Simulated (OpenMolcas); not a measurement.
# NO2 (nitrogen dioxide) at UHF/3-21G

Aim: energy and forces of NO2 (nitrogen dioxide). 

The calculation is run with OpenMolcas 26.06.

## Step 1: Starting point

NO2: 3 atoms, total charge 0, spin state doublet. SMILES: `[O]N=O`. Geometry: relaxed at PBE0-D4/def2-TZVP.

Bond lengths: O1–N2 1.183 Å, N2–O3 1.183 Å. Angles: O1–N2–O3 134.8°.

## Step 2: Energy and gradient at UHF/3-21G

Input file calc.inp:

```
* NO2 Hartree-Fock
&gateway
baslib = $CurrDir
coord
3
bohr
O      0.39638895    -2.04504271     0.00117163
N     -0.50166559    -0.01721540    -0.27569214
O      0.10523885     2.06225812     0.27452051
basis = 3-21G
group = NoSym
&seward
&scf
uhf
spin = 2
thresholds = 1e-10 1e-07 1e-07 1e-05
prorbitals = 1 1
&alaska
```

The basis set 3-21G is read from a file made from the Basis Set Exchange's data (not shown).

On the command line:

```bash
export MOLCAS_MEM=1860
pymolcas calc.inp > calc.log
```

Q: Predict the results. Wanted: total energy; dipole moment; HOMO energy; LUMO energy; ⟨S²⟩; largest force on an atom.

**Answer.** As computed:

Level: UHF/3-21G.

| quantity | value |
| --- | --- |
| total energy | -202.84185 Eh |
| dipole moment | 0.63 D |
| HOMO energy (highest over α and β) | -13.20 eV |
| LUMO energy (lowest over α and β) | 1.57 eV |
| ⟨S²⟩ | 0.766 |
| largest force on an atom | 1.878 eV/Å |

The run may have ended on a state above the lowest. The largest force is 1.88 eV/Å: the shape isn't a stationary point for this species at this level. Experiment gives 0.32 D for the dipole moment (NIST CCCBDB), so the computed value is 0.31 D (97 %) too high.

**Sources of the measured values.**

From NIST CCCBDB, for the gas: dipole moment 0.32 D.

Timing: a run of the OpenMolcas calculation behind this (3 atoms in its input) needed 1.5 s on one thread of Intel Xeon 6975P-C (Granite Rapids). The host was shared, so the time is rough.
